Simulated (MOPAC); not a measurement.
Job for MOPAC: PM6 on H2O (SMILES O).

```
PM6 1SCF PRECISE CHARGE=0 THREADS=1
H2O

O      0.24599637 1     0.28892396 1    -0.05210332 1
H      0.38210262 1    -0.47114322 1    -0.62652152 1
H     -0.54111725 1     0.08411645 1     0.46665587 1
```

The log:

```
*******************************************************************************
 **                                                                           **
 **                              MOPAC v23.2.5                                **
 **                                                                           **
 *******************************************************************************
 ** MOPAC's Digital Object Identifier: https://doi.org/10.5281/zenodo.6511958 **
 **                                                                           **
 ** Please cite the open-source release paper for use of this MOPAC version:  **
 ** J. E. Moussa and J. J. P. Stewart (2026)                                  **
 ** MOPAC: An open-source semiempirical molecular orbital program             **
 ** J. Open Source Softw., 11(119), 8025, https://doi.org/10.21105/joss.08025 **
 *******************************************************************************

                              PM6 CALCULATION RESULTS

 *******************************************************************************
 *  PM6        - The PM6 Hamiltonian to be used
 *
 *
 *
 *                 CHARGE ON SYSTEM = 0
 *
 *
 *
 *  PRECISE    - TIGHTER CRITERIA TO BE USED
 *  1SCF       - DO 1 SCF AND THEN STOP
 *  THREADS=1  - MULTI-THREADING NOT USED
 *  T=         - A TIME OF 172800.0 SECONDS REQUESTED
 *  DUMP=N     - RESTART FILE WRITTEN EVERY 7200.0 SECONDS REQUESTED
 *******************************************************************************
PM6 1SCF PRECISE CHARGE=0 THREADS=1
 H2O

   ATOM   CHEMICAL          X               Y               Z
  NUMBER   SYMBOL      (ANGSTROMS)     (ANGSTROMS)     (ANGSTROMS)

     1       O          0.24599637  *   0.28892396  *  -0.05210332  *
     2       H          0.38210262  *  -0.47114322  *  -0.62652152  *
     3       H         -0.54111725  *   0.08411645  *   0.46665587  *



          CARTESIAN COORDINATES

    NO.       ATOM           X           Y           Z

     1         O          0.2460      0.2889     -0.0521
     2         H          0.3821     -0.4711     -0.6265
     3         H         -0.5411      0.0841      0.4667

 General Reference for PM6:
 "Optimization of Parameters for Semiempirical Methods V: Modification of NDDO Approximations
 and Application to 70 Elements", J. J. P. Stewart, J. Mol. Mod., 13, 1173-1213 (2007)
 URL: https://link.springer.com/article/10.1007/s00894-007-0233-4

           Empirical Formula: H2 O  =     3 atoms



      MOLECULAR POINT GROUP   :   C2v


      RHF CALCULATION, NO. OF DOUBLY OCCUPIED LEVELS = 4


 -------------------------------------------------------------------------------
 PM6 1SCF PRECISE CHARGE=0 THREADS=1
 H2O



     1SCF WAS SPECIFIED, SO BFGS WAS NOT USED
     SCF FIELD WAS ACHIEVED


                              PM6 CALCULATION
                                                       MOPAC v23.2.5 Linux




          FINAL HEAT OF FORMATION =        -54.21080 KCAL/MOL =    -226.81800 KJ/MOL


          COSMO AREA              =         42.43 SQUARE ANGSTROMS
          COSMO VOLUME            =         25.22 CUBIC ANGSTROMS

          IONIZATION POTENTIAL    =         11.809432 EV
          HOMO LUMO ENERGIES (EV) =        -11.809  3.976
          NO. OF FILLED LEVELS    =          4
          MOLECULAR WEIGHT        =         18.0152         POINT GROUP:  C2v

          MOLECULAR DIMENSIONS (Angstroms)

            Atom       Atom       Distance
            H     3    H     2     1.53482
            O     1    H     3     0.58264
            H     2    O     1     0.00000


          SCF CALCULATIONS        =          1





   ATOM   CHEMICAL          X               Y               Z
  NUMBER   SYMBOL      (ANGSTROMS)     (ANGSTROMS)     (ANGSTROMS)

     1       O          0.24599637  *   0.28892396  *  -0.05210332  *
     2       H          0.38210262  *  -0.47114322  *  -0.62652152  *
     3       H         -0.54111725  *   0.08411645  *   0.46665587  *

                             CARTESIAN COORDINATES

   1    O        0.245996370     0.288923960    -0.052103320
   2    H        0.382102620    -0.471143220    -0.626521520
   3    H       -0.541117250     0.084116450     0.466655870


           Empirical Formula: H2 O  =     3 atoms



      MOLECULAR POINT GROUP   :   C2v


                  EIGENVALUES
 -30.17028 -18.69059 -14.19680 -11.80943   3.97555   5.88612


              NET ATOMIC CHARGES AND DIPOLE CONTRIBUTIONS

  ATOM NO.   TYPE          CHARGE      No. of ELECS.   s-Pop       p-Pop
    1          O          -0.613747        6.6137     1.77816     4.83558
    2          H           0.306629        0.6934     0.69337
    3          H           0.307118        0.6929     0.69288
 DIPOLE           X         Y         Z       TOTAL
 POINT-CHG.    -0.961    -1.422    -0.081     1.718
 HYBRID        -0.221    -0.329    -0.020     0.397
 SUM           -1.182    -1.751    -0.101     2.115


          ATOMIC ORBITAL ELECTRON POPULATIONS

     Atom    s        px        py        pz
    1  O   1.77816   1.60382   1.57557   1.65619
    2  H   0.69337
    3  H   0.69288

 **********************
 *                    *
 * JOB ENDED NORMALLY *
 *                    *
 **********************




 == MOPAC DONE ==
```

The run finished.

Cost: roughly 0.010 core-seconds.
